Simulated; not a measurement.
# P2 (diphosphorus), step by step

Wanted: a geometry optimisation (singlet P2, CAM-B3LYP-D3(BJ)-ATM/def2-SV(P)), then vibrational wavenumbers (singlet P2, CAM-B3LYP-D3(BJ)-ATM/def2-SV(P)), then the energy (singlet P2, PBE-QIDH/cc-pVDZ), then the energy (doublet [P2]+, UPBE-QIDH/cc-pVDZ), then a geometry optimisation (doublet [P2]+, UCAM-B3LYP-D3(BJ)-ATM/def2-SV(P)) of P2. 

The calculation is run with an electronic-structure code.

**The experiment to reproduce.**

From NIST CCCBDB, for the gas: vertical ionisation energy 10.62 eV; adiabatic ionisation energy 10.53 eV.

How close the calculation comes is told below.

### 1 The system as given

The species is P2 (2 atoms), meant as a singlet with charge 0. As SMILES, `P#P`. All atoms were displaced at random from a relaxed shape. The run starts from this shape.

Bond lengths: P1–P2 1.872 Å.

### 2 A geometry optimisation at CAM-B3LYP-D3(BJ)-ATM/def2-SV(P) (run 1)

The input, run.yaml:

```yaml
crystal:
  periodic: [false, false, false]
  atoms:
    - {symbol: P, position_ang: [0.099937, -0.050475, 0.002894]}
    - {symbol: P, position_ang: [0.009895, -0.186994, 1.867701]}
basis:
  gaussian:
    orbitals: def2-SV_P_.json
relax: {}
hamiltonian:
  xc: {name: CAM-B3LYP}
  dispersion: d3bjatm
```

The basis set def2-SV(P) is read from a file made from the Basis Set Exchange's data (not shown).

Command:

```console
$ dft run run.yaml --threads 1 --pin off --max-ram 2610MiB --events-out events.jsonl --progress --plain --runs-dir runs
```

Log:

```text
Warning: RAYON_NUM_THREADS=1 ignored (pool sized by the plan → 1); use --threads N
The last accepted step is kept in runs//last_step.txt (removed where the run ends without a failure and the disk answers)
[... 39 lines left out ...]
Total energy: -18571.31635222 eV, -682.4832878538 hartree
[... 2 lines left out ...]
Dipole moment:     0.000000     0.000000    -0.000000 e Å
```

It took 2 s on 1 thread of Arm Neoverse V1, shared host.

Steps, from the record of the run:

```csv
step,energy from the first frame kept (eV),largest force (eV/Å)
1,0.0000,0.2231
2,-0.0005,0.0589
3,-0.0006,0.0000
```

After the run. Bond lengths: P1–P2 1.877 Å.

### 3 The harmonic vibrations at CAM-B3LYP-D3(BJ)-ATM/def2-SV(P) (run 2)

The input, molecule.yaml:

```yaml
crystal:
  periodic: [false, false, false]
  atoms:
    - {symbol: P, position_ang: [0.100063, -0.050284, 0.000280]}
    - {symbol: P, position_ang: [0.009769, -0.187185, 1.870315]}
basis:
  gaussian: {orbitals: def2-SV_P_.json}
magnetization: {spin_polarized: false}
hamiltonian: {xc: {name: CAM-B3LYP}, dispersion: d3bjatm}
phonons: {amplitude: 0.02}
```

The basis set def2-SV(P) is read from a file made from the Basis Set Exchange's data (not shown).

Command:

```console
$ dft run molecule.yaml --threads 1 --pin off --max-ram 2610MiB --events-out events.jsonl --progress --plain --runs-dir runs
```

Log:

```text
Warning: RAYON_NUM_THREADS=1 ignored (pool sized by the plan → 1); use --threads N
[... 55 lines left out ...]
Total energy: -18571.31635223 eV, -682.4832878539 hartree
[... 2 lines left out ...]
Dipole moment:     0.000000     0.000000    -0.000000 e Å
Vibrations: 859.32 cm⁻¹, zero-point energy 0.053271 eV
```

Wall time 3 s (1 thread of Arm Neoverse V1, shared host).

### 4 A single-point energy at PBE-QIDH/cc-pVDZ (run 3)

The input, input.yaml:

```yaml
crystal:
  periodic: [false, false, false]
  atoms:
    - {symbol: P, position_ang: [0.100063, -0.050284, 0.000280]}
    - {symbol: P, position_ang: [0.009769, -0.187185, 1.870315]}
basis:
  gaussian: {orbitals: cc-pVDZ}
hamiltonian: {xc: {name: PBE-QIDH}}
output: {orbitals: {seedname: orbitals}}
```

Command:

```console
$ dft run input.yaml --threads 1 --pin off --max-ram 2610MiB --events-out events.jsonl --progress --plain --runs-dir runs
```

Log:

```text
Warning: RAYON_NUM_THREADS=1 ignored (pool sized by the plan → 1); use --threads N
Functional definition: PBE-QIDH
  name "PBE-QIDH"
  parameter a = 3^(-1/3)
  parameter c = 1/3
  exchange = (1 - a)*pbe_x + a*exact_x
  correlation = (1 - c)*pbe_c + c*(mp2_os + mp2_ss)
386 factors; integrals over basis functions are off by at most 9.1e-4 eV
mean field evaluation 1: about -18562.1288 eV, gradient 5.4e0 eV
mean field evaluation 2: about -18562.1360 eV, gradient 5.4e0 eV
mean field evaluation 4: about -18562.2599 eV, gradient 4.6e-1 eV
mean field evaluation 8: about -18562.2608 eV, gradient 2.9e-4 eV
mean field -18562.26083918 eV, -682.1505038876 hartree, gradient 1.3e-6 eV, S^2 0.000000; 0 other end points of the search recorded, 0 dependent functions left out
10 core orbitals not correlated: weight in the atoms' cores, before any rotation towards them, 1.000 or more for the frozen orbitals, at most 0.000 for the correlated occupied ones
reference -18562.26084650 eV, -682.1505041565 hartree; 5, 5 occupied and 21, 21 virtual orbitals, 386 factors
second order -7.24377552 eV of doubles, -0.00000000 eV of singles
Total energy: -18564.67543834 eV, -682.2392387700 hartree
```

Wall time 0.79 s (1 thread of Arm Neoverse V1, shared host).

### 5 The doublet cation: a single-point energy at UPBE-QIDH/cc-pVDZ (run 4)

The input, run.yaml:

```yaml
crystal:
  periodic: [false, false, false]
  atoms:
    - symbol: P
      position_ang: [0.100063, -0.050284, 0.000280]
    - symbol: P
      position_ang: [0.009769, -0.187185, 1.870315]
basis:
  gaussian:
    orbitals: cc-pVDZ
total_charge: 1
magnetization:
  spin_polarized: true
  initial_magnetization: 1
hamiltonian:
  xc: {name: PBE-QIDH}
```

Command:

```console
$ dft run run.yaml --threads 1 --pin off --max-ram 2610MiB --events-out events.jsonl --progress --plain --runs-dir runs
```

Log:

```text
Warning: RAYON_NUM_THREADS=1 ignored (pool sized by the plan → 1); use --threads N
[... 6 set-up lines as earlier in the session ...]
386 factors; integrals over basis functions are off by at most 9.1e-4 eV
mean field evaluation 1: about -18550.5334 eV, gradient 9.7e0 eV
mean field evaluation 2: about -18550.8835 eV, gradient 9.0e0 eV
mean field evaluation 4: about -18551.5547 eV, gradient 7.7e-1 eV
mean field evaluation 8: about -18551.5675 eV, gradient 4.8e-3 eV
mean field evaluation 16: about -18551.5675 eV, gradient 8.4e-6 eV
mean field evaluation 32: about -18552.1078 eV, gradient 7.7e-2 eV
mean field evaluation 64: about -18552.1067 eV, gradient 8.4e-2 eV
mean field -18552.10806054 eV, -681.7773961545 hartree, gradient 2.7e-7 eV, S^2 0.754413; 7 other end points of the search recorded, 0 dependent functions left out
10 core orbitals not correlated: weight in the atoms' cores, before any rotation towards them, 1.000 or more for the frozen orbitals, at most 0.000 for the correlated occupied ones
reference -18552.10806718 eV, -681.7773963983 hartree; 5, 4 occupied and 21, 22 virtual orbitals, 386 factors
second order -5.74268717 eV of doubles, -0.00000000 eV of singles
Total energy: -18554.02229623 eV, -681.8477430185 hartree
```

It took 4.5 s on 1 thread of Arm Neoverse V1, shared host.

### 6 The doublet cation: a structure relaxation at UCAM-B3LYP-D3(BJ)-ATM/def2-SV(P) (run 5)

The input, run.yaml:

```yaml
crystal:
  periodic: [false, false, false]
  atoms:
    - {symbol: P, position_ang: [0.100063, -0.050284, 0.000280]}
    - {symbol: P, position_ang: [0.009769, -0.187185, 1.870315]}
basis:
  gaussian: {orbitals: def2-SV_P_.json}
total_charge: 1
magnetization: {spin_polarized: true, initial_magnetization: 1}
hamiltonian: {xc: {name: CAM-B3LYP}, dispersion: d3bjatm}
relax: {}
```

The basis set def2-SV(P) is read from a file made from the Basis Set Exchange's data (not shown).

Command:

```console
$ dft run run.yaml --threads 1 --pin off --max-ram 2610MiB --events-out events.jsonl --progress --plain --runs-dir runs
```

Log:

```text
Warning: RAYON_NUM_THREADS=1 ignored (pool sized by the plan → 1); use --threads N
[... 1 set-up line as earlier in the session ...]
[... 41 lines left out ...]
Total energy: -18560.95118420 eV, -682.1023749549 hartree
[... 2 lines left out ...]
Dipole moment:    -0.000000     0.000000    -0.000000 e Å
```

It took 6.3 s on 1 thread of Arm Neoverse V1, shared host; peak memory 0.1 GiB.

The path in brief:

```csv
step,energy from the first frame kept (eV),largest force (eV/Å)
1,0.0000,3.3775
2,-0.1364,0.4452
3,-0.1397,0.0082
```

After the run. Bond lengths: P1–P2 1.965 Å.

### 7 Outcome

| quantity | value |
| --- | --- |
| run 1, CAM-B3LYP-D3(BJ)-ATM/def2-SV(P): total energy at the end | -682.48329 Eh |
| run 1, CAM-B3LYP-D3(BJ)-ATM/def2-SV(P): dipole moment | 0.00 D |
| run 1, CAM-B3LYP-D3(BJ)-ATM/def2-SV(P): bond length | 1.877 Å |
| run 1, CAM-B3LYP-D3(BJ)-ATM/def2-SV(P): dispersion energy | -4.08 kJ/mol |
| run 2, CAM-B3LYP-D3(BJ)-ATM/def2-SV(P): largest force on an atom | 0.000 eV/Å |
| run 2, CAM-B3LYP-D3(BJ)-ATM/def2-SV(P): harmonic wavenumber | 859 cm⁻¹ |
| run 2, CAM-B3LYP-D3(BJ)-ATM/def2-SV(P): zero-point energy | 5.1 kJ/mol |
| run 3, PBE-QIDH/cc-pVDZ: total energy | -682.23924 Eh |
| run 3, PBE-QIDH/cc-pVDZ: HOMO energy (SCF part's orbitals) | -9.57 eV |
| run 3, PBE-QIDH/cc-pVDZ: LUMO energy (SCF part's orbitals) | -0.72 eV |
| run 3, PBE-QIDH/cc-pVDZ: HOMO–LUMO gap (SCF part's orbitals) | 8.85 eV |
| doublet cation, run 4: total energy | -681.84774 Eh |
| doublet cation, run 4: ⟨S²⟩ | 0.754 |
| doublet cation, run 5: total energy at the end | -682.10237 Eh |
| doublet cation, run 5: bond length | 1.965 Å |
| doublet cation, run 5: dispersion energy | -4.08 kJ/mol |
| doublet cation, run 5: ⟨S²⟩ | 0.752 |
| vertical ionisation energy (to the doublet cation), PBE-QIDH/cc-pVDZ | 10.653 eV |
| adiabatic ionisation energy (to the doublet cation, no zero-point term), CAM-B3LYP-D3(BJ)-ATM/def2-SV(P) | 10.365 eV |

What this shows: At PBE-QIDH/cc-pVDZ: removing an electron at fixed nuclei costs 10.65 eV (246 kcal/mol). The negative HOMO energy of the first species, 9.57 eV, lies 1.08 eV below that difference. The measured vertical value is 10.62 eV (NIST CCCBDB): this level is 0.03 eV (0.3 %) too high. At CAM-B3LYP-D3(BJ)-ATM/def2-SV(P): the adiabatic ionisation energy (to the doublet cation, no zero-point term) is 10.37 eV (1000 kJ/mol). The measured adiabatic value is 10.53 eV (NIST CCCBDB), which includes the change in zero-point energy. The optimisation (run 1, CAM-B3LYP-D3(BJ)-ATM/def2-SV(P)) took 2 steps and changed the energy by -0.001 eV.
